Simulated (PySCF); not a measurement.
**CH5N (methylamine) at revPBE/aug-cc-pVDZ**

What is the vertical electron affinity of CH5N (methylamine) at revPBE/aug-cc-pVDZ? The job is set up through a Python script.

The calculation is run with PySCF 2.14.0.

2 further runs of the same task are left out: 2 set aside as unsound or not needed. Runs told in other sessions of the task aren't counted.

**Experimental background.**

From NIST CCCBDB, for the gas: dipole moment 1.31 D.

How close the calculation comes is told below.

## (1) Starting point

CH5N has 7 atoms, charge 0, and is taken as a singlet. As SMILES, `CN`. Geometry: relaxed at PBE0-D4/def2-TZVP.

Bond lengths: C1–N2 1.453 Å, C1–H3 1.100 Å, C1–H4 1.092 Å, C1–H5 1.092 Å, N2–H6 1.012 Å, N2–H7 1.012 Å. Angles: C1–N2–H6 110.6°, C1–N2–H7 110.6°, N2–C1–H3 115.4°, N2–C1–H4 109.4°, N2–C1–H5 109.4°, H6–N2–H7 106.7°, H3–C1–H4 107.7°, H3–C1–H5 107.7°, H4–C1–H5 106.9°.

## (2) The energy at revPBE/aug-cc-pVDZ

Input file calc.py:

```python
# CN
from pyscf import gto, dft

system = gto.M(
    atom='''
C     -0.895352    -0.261538    -0.531958
N      1.514804     0.738694     0.322198
H     -1.860246    -1.523875     0.807858
H     -0.618318    -1.305234    -2.291293
H     -2.174130     1.302588    -0.955257
H      2.736323    -0.681435     0.705813
H      1.296919     1.730611     1.942449
''',
    verbose=3,
    basis='aug-cc-pvdz',
    max_memory=1860,
    charge=0,
    unit='bohr',
)

mf = dft.RKS(system)
mf.xc = 'revpbe'
mf.conv_tol = 1e-10
mf.grids.level = 5
mf.kernel()
if not mf.converged:
    mf = mf.newton().run(mf.mo_coeff, mf.mo_occ)

etot = mf.e_tot
print('Final energy', etot)
```

Command:

```bash
$ OMP_NUM_THREADS=1 python calc.py
```

The program printed:

```text
converged SCF energy = -95.8407749780082
Final energy -95.8407749780082
```

Wall time 11 s (1 thread of Arm Neoverse V1, shared host); peak memory 0.43 GiB.

## (3) The doublet anion

Input file run.py:

```python
from pyscf import gto, dft

molecule = gto.Mole()
molecule.atom = [
    ('C', (-0.473800, -0.138400, -0.281500)),
    ('N', (0.801600, 0.390900, 0.170500)),
    ('H', (-0.984400, -0.806400, 0.427500)),
    ('H', (-0.327200, -0.690700, -1.212500)),
    ('H', (-1.150500, 0.689300, -0.505500)),
    ('H', (1.448000, -0.360600, 0.373500)),
    ('H', (0.686300, 0.915800, 1.027900)),
]
molecule.max_memory = 1860
molecule.spin = 1
molecule.verbose = 3
molecule.basis = 'aug-cc-pvdz'
molecule.charge = -1
molecule.build()

mf = dft.UKS(molecule, xc='revpbe')
mf.grids.level = 5
mf.conv_tol = 1e-10
mf.kernel()
if not mf.converged:
    mf = mf.newton().run(mf.mo_coeff, mf.mo_occ)

e_final = mf.e_tot
print(f'total energy: {e_final:.8f} hartree')
```

Command:

```bash
$ OMP_NUM_THREADS=1 python run.py
```

The program printed:

```text
WARN: HOMO -0.0366110393853387 >= LUMO -0.0366110393853374

converged SCF energy = -95.820918268729  <S^2> = 0.75006427  2S+1 = 2.0000643
total energy: -95.82091827 hartree
```

Run time: 28 s. Hardware: 1 thread of Arm Neoverse V1, shared host; peak memory 0.45 GiB.

## (4) What came out

At revPBE/aug-cc-pVDZ:

```
                                         quantity         value
                       singlet CH5N: total energy  -95.84077 Eh
                      singlet CH5N: dipole moment        1.25 D
                        singlet CH5N: HOMO energy      -5.34 eV
                        singlet CH5N: LUMO energy      -0.64 eV
                      singlet CH5N: HOMO–LUMO gap       4.70 eV
                      doublet anion: total energy  -95.82092 Eh
doublet anion: HOMO energy (highest over α and β)       1.72 eV
 doublet anion: LUMO energy (lowest over α and β)       2.15 eV
                              doublet anion: ⟨S²⟩         0.750
vertical electron affinity (to the doublet anion)     -0.540 eV
```

In words: The anion lies 0.54 eV (12.5 kcal/mol) above the neutral: the electron isn't bound at this level, and such a value depends on the basis. At revPBE/aug-cc-pVDZ: The measured dipole moment is 1.31 D (NIST CCCBDB); the computed value is 0.06 D (5 %) too low. Mulliken charges (doublet anion) run from -0.93 on H3 to +3.14 on C1; in a basis this large or diffuse they mean little. The HOMO (doublet anion) lies at positive energy, 1.72 eV, from the functional's self-interaction, a short basis or an electron that isn't bound; only total energies against the neutral tell.
